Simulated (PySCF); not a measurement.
# AlCl (aluminium monochloride) at CCSDTQ/STO-6G

Aim: the energy change on altering one bond length of AlCl (aluminium monochloride) at CCSDTQ/STO-6G, from 2 runs. The job is set up through a Python script.

The calculation is run with PySCF 2.14.0.

15 further runs of the same task are left out: 4 that didn't finish, 11 set aside as unsound or not needed.

**Experimental background.**

For the free AlCl molecule, ultraviolet absorption in laser-ablated gas cooled by helium puts the A¹Π(v′=0) ← X¹Σ⁺(v=0) Q branch of Al³⁵Cl, a peak of overlapping lines, at 38237.4877 ± 0.0005 cm⁻¹ [1]. Laser-induced fluorescence in a cryogenic buffer-gas beam used the same Q transitions, at a nominal wavelength of 261.5 nm [2]. A Dunham fit to the absorption data, which cover only the 0–0 and 1–1 bands, gives a minimum-to-minimum energy Tₑ of 38253.22 ± 0.02 cm⁻¹ [1]. The Q-branch peak lies about 16 cm⁻¹ below this, chiefly because the zero-point energy is smaller in the A state.

For the A state, the fit gives harmonic frequencies ωₑ of 452.54 ± 0.05 cm⁻¹ (Al³⁵Cl) and 447.19 ± 0.05 cm⁻¹ (Al³⁷Cl) [1]; anharmonicity puts the fundamentals about 11 cm⁻¹ lower. The rotational constants Bₑ are 0.24535 ± 0.00002 and 0.23958 ± 0.00002 cm⁻¹, respectively [1]. The equilibrium bond length is reported as 2.1220 Å [1], but Bₑ implies a bond about 0.002 Å longer, so the third decimal is doubtful.

For the a³Π₁ state, two experimental Tₑ values quoted from earlier work are 24593.84 and 24855.46 cm⁻¹ [1]. Their difference is close to the zero-point energy of the triplet state, so the higher value may refer to its v=0 level, counted from the ground-state minimum, rather than to its own minimum. The same two experiments give a³Π₁–a³Π₀ splittings of 65.84 and 62.36 cm⁻¹, and a³Π₂–a³Π₁ splittings of 64.16 and 64.29 cm⁻¹ [1]; the spread is thus much larger for the lower interval.

Sources

[1] "Spectroscopy on the $A^1\Pi \leftarrow X^1\Sigma^+$ Transition of Buffer-Gas Cooled AlCl" (2021, arXiv:2105.01211)
[2] "Low Duty Cycle Pulsed UV Technique for Spectroscopy of Aluminum Monochloride" (2024, arXiv:2406.03483)

The runs below aren't set against these values.

### Step 1. The structure to begin with

AlCl has 2 atoms, charge 0, and is taken as a singlet. SMILES: `[Al][Cl]`. The bond length is the measured one.

Bond lengths: Al1–Cl2 2.130 Å.

### Step 2. A single-point energy at CCSDTQ/STO-6G

File start.xyz:

```xyz
2
AlCl
Al     0.000000     0.000000     0.000000
Cl     0.000000     0.000000     2.130113
```

File input.py:

```python
from pyscf import gto, scf, cc

mol = gto.Mole()
mol.atom = 'start.xyz'
mol.basis = 'sto-6g'
mol.verbose = 4
mol.max_memory = 1860
mol.spin = 0
mol.build()

calc0 = scf.RHF(mol)
calc0.conv_tol = 1e-10
calc0.kernel()
if not calc0.converged:
    calc0 = calc0.newton().run(calc0.mo_coeff, calc0.mo_occ)

mycc = cc.CCSDTQ(calc0, frozen=10)
mycc.kernel()
e_tot = mycc.e_tot
print('Final energy', e_tot)
```

On the command line:

```
OMP_NUM_THREADS=1 python input.py
```

Log:

```text
PySCF version 2.14.0

[INPUT] num. atoms = 2
[INPUT] num. electrons = 30
[INPUT] charge = 0
[INPUT] spin (= nelec alpha-beta = 2S) = 0
[INPUT] symmetry False subgroup None
[INPUT] Mole.unit = angstrom
[INPUT] Symbol           X                Y                Z      unit          X                Y                Z       unit  Magmom
[INPUT]  1 Al     0.000000000000   0.000000000000   0.000000000000 AA    0.000000000000   0.000000000000   0.000000000000 Bohr   0.0
[INPUT]  2 Cl     0.000000000000   0.000000000000   2.130113000000 AA    0.000000000000   0.000000000000   4.025330184376 Bohr   0.0

nuclear repulsion = 54.9023284742734
number of shells = 10
number of NR pGTOs = 108
number of NR cGTOs = 18
basis = sto-6g
ecp = {}

******** <class 'pyscf.scf.hf.RHF'> ********
method = RHF
initial guess = minao
damping factor = 0
level_shift factor = 0
DIIS = <class 'pyscf.scf.diis.CDIIS'>
diis_start_cycle = 1
diis_space = 8
diis_damp = 0
SCF conv_tol = 1e-10
SCF conv_tol_grad = None
SCF max_cycles = 50
direct_scf = True
direct_scf_tol = 1e-13
Set gradient conv threshold to 1e-05
Initial guess from minao.
init E= -698.496043219875
  HOMO = -0.230713472979082  LUMO = 0.217422122695417  gap/eV = 12.19439
cycle= 1 E= -698.99973679911  delta_E= -0.504  |g|= 0.171  |ddm|= 1.55
  HOMO = -0.223365612242055  LUMO = 0.294289748477272  gap/eV = 14.08612
cycle= 2 E= -699.022072657385  delta_E= -0.0223  |g|= 0.0235  |ddm|= 0.543
  HOMO = -0.217100798979956  LUMO = 0.320770996467827  gap/eV = 14.63624
cycle= 3 E= -699.022409165994  delta_E= -0.000337  |g|= 0.00493  |ddm|= 0.0677
  HOMO = -0.217249002530731  LUMO = 0.320577978899589  gap/eV = 14.63502
cycle= 4 E= -699.022432816074  delta_E= -2.37e-05  |g|= 0.00121  |ddm|= 0.0178
  HOMO = -0.217237400997805  LUMO = 0.320497180368701  gap/eV = 14.63250
cycle= 5 E= -699.022434470578  delta_E= -1.65e-06  |g|= 0.000158  |ddm|= 0.00514
  HOMO = -0.217215524994447  LUMO = 0.32051282515489  gap/eV = 14.63233
cycle= 6 E= -699.022434493556  delta_E= -2.3e-08  |g|= 3.92e-06  |ddm|= 0.000565
  HOMO = -0.217215221131532  LUMO = 0.320513700398283  gap/eV = 14.63235
cycle= 7 E= -699.022434493562  delta_E= -6.25e-12  |g|= 3.28e-07  |ddm|= 7.49e-06
  HOMO = -0.217215211500697  LUMO = 0.320513684666817  gap/eV = 14.63235
Extra cycle  E= -699.022434493562  delta_E= 2.27e-13  |g|= 6.07e-08  |ddm|= 6.06e-07
converged SCF energy = -699.022434493562

******** <class 'pyscf.cc.rccsdtq.RCCSDTQ'> ********
RCCSDTQ nocc = 5, nmo = 8
Allocating only the i<=j<=k<=l part of the T4 amplitude in memory
frozen orbitals 10
max_cycle = 50
conv_tol = 1e-07
conv_tol_normt = 1e-06
diis with the T4 amplitude
diis_space = 6
diis_start_cycle = 0
diis_start_energy_diff = 1e+09
einsum_backend: numpy
_make_eris_incore_RCCSDTQ
blksize  4

WARN: A large `blksize` is being used, which may cause large memory consumption
      for storing contraction intermediates. If memory is sufficient, consider using
      `pyscf.cc.rccsdtq_highm.RCCSDTQ` instead.

Approximate memory usage estimate
    T4 memory                44.3 KB
    R4 memory                44.3 KB
    Symmetrized T4 memory    44.3 KB
    ERIs memory              32.0 KB
    T1-ERIs memory           32.0 KB
    Intermediates memory     31.6 KB
    Block workspace           324 KB
    T4 einsum buffer          324 KB
Total estimated memory        877 KB
Init t2, MP2 energy = -699.046696072778  E_corr(MP2) -0.024261579216
Init E_corr(RCCSDTQ) = -0.0242615792164118
cycle =  1  E_corr(RCCSDTQ) = -0.031806061877  dE = -7.544482661047e-03  norm(d tamps) = 5.65219062e-02
cycle =  2  E_corr(RCCSDTQ) = -0.035843140665  dE = -4.037078787108e-03  norm(d tamps) = 2.53432654e-02
cycle =  3  E_corr(RCCSDTQ) = -0.037408624792  dE = -1.565484127832e-03  norm(d tamps) = 1.27621309e-02
cycle =  4  E_corr(RCCSDTQ) = -0.038461717175  dE = -1.053092382805e-03  norm(d tamps) = 8.25083115e-03
cycle =  5  E_corr(RCCSDTQ) = -0.038463601052  dE = -1.883876305349e-06  norm(d tamps) = 1.16431526e-03
cycle =  6  E_corr(RCCSDTQ) = -0.038447705405  dE =  1.589564682739e-05  norm(d tamps) = 3.87006299e-04
cycle =  7  E_corr(RCCSDTQ) = -0.038448664022  dE = -9.586173153192e-07  norm(d tamps) = 1.05354749e-04
cycle =  8  E_corr(RCCSDTQ) = -0.038448952304  dE = -2.882823779207e-07  norm(d tamps) = 4.23928815e-05
cycle =  9  E_corr(RCCSDTQ) = -0.038449000133  dE = -4.782815445081e-08  norm(d tamps) = 1.37797551e-05
cycle = 10  E_corr(RCCSDTQ) = -0.038449183132  dE = -1.829997435809e-07  norm(d tamps) = 4.37118719e-06
cycle = 11  E_corr(RCCSDTQ) = -0.038449200614  dE = -1.748211424929e-08  norm(d tamps) = 1.34550921e-06
cycle = 12  E_corr(RCCSDTQ) = -0.038449216764  dE = -1.614925809745e-08  norm(d tamps) = 6.18149163e-07
RCCSDTQ converged
E(RCCSDTQ) = -699.0608837103257   E_corr = -0.03844921676364537
E_corr(same-spin) = -0.0021489285055445
E_corr(oppo-spin) = -0.0363002882581009
Final energy -699.0608837103257
```

Run time: 1.5 s. Hardware: 1 thread of Arm Neoverse V2, shared host; peak memory 0.11 GiB.

### Step 3. The distorted shape, same level

File input.py:

```python
from pyscf import gto, scf, cc

system = gto.M(
    atom=[
    ('Al', (0.000000, 0.000000, -2.556087)),
    ('Cl', (0.000000, 0.000000, 2.130113)),
],
    charge=0,
    verbose=3,
    max_memory=1860,
    basis='sto-6g',
)

hf = scf.RHF(system)
hf.conv_tol = 1e-10
hf.kernel()
if not hf.converged:
    hf = hf.newton().run(hf.mo_coeff, hf.mo_occ)

mycc = cc.CCSDTQ(hf, frozen=10)
mycc.kernel()
e_final = mycc.e_tot
print('E = %.10f Eh' % e_final)
```

On the command line:

```
OMP_NUM_THREADS=1 python input.py
```

Log:

```text
converged SCF energy = -698.842418693033
_make_eris_incore_RCCSDTQ

WARN: A large `blksize` is being used, which may cause large memory consumption
      for storing contraction intermediates. If memory is sufficient, consider using
      `pyscf.cc.rccsdtq_highm.RCCSDTQ` instead.

RCCSDTQ converged
E(RCCSDTQ) = -698.8809178484195   E_corr = -0.03849915538614961
E_corr(same-spin) = -3.10561717882889e-08
E_corr(oppo-spin) = -0.0384991243299778
E = -698.8809178484 Eh
```

It took 2.3 s on 1 thread of Arm Neoverse V2, shared host; peak memory 0.1 GiB.

### Step 4. What came out

Level: CCSDTQ/STO-6G, 10 core orbitals frozen.

```
                                                           quantity          value
                                          first shape: total energy  -699.06088 Eh
                  first shape: dipole moment (Hartree–Fock density)         4.34 D
                   first shape: HOMO energy (Hartree–Fock orbitals)       -5.91 eV
                   first shape: LUMO energy (Hartree–Fock orbitals)        8.72 eV
                 first shape: HOMO–LUMO gap (Hartree–Fock orbitals)       14.63 eV
          first shape: correlation energy (10 core orbitals frozen)      -38.4 mEh
                                         first shape: T1 diagnostic          0.008
                                      distorted shape: total energy  -698.88092 Eh
              distorted shape: dipole moment (Hartree–Fock density)        22.06 D
               distorted shape: HOMO energy (Hartree–Fock orbitals)       -1.52 eV
               distorted shape: LUMO energy (Hartree–Fock orbitals)        3.75 eV
             distorted shape: HOMO–LUMO gap (Hartree–Fock orbitals)        5.26 eV
      distorted shape: correlation energy (10 core orbitals frozen)      -38.5 mEh
                                     distorted shape: T1 diagnostic          0.002
energy change with the Al1–Cl2 bond stretched from 2.130 to 4.686 Å       4.897 eV
```

**Reading.** With the Al1–Cl2 bond stretched from 2.130 to 4.686 Å the energy rises by 4.90 eV (473 kJ/mol). The first shape isn't relaxed at this level, so the change isn't measured from a minimum. The minimal basis adds a large error of its own.
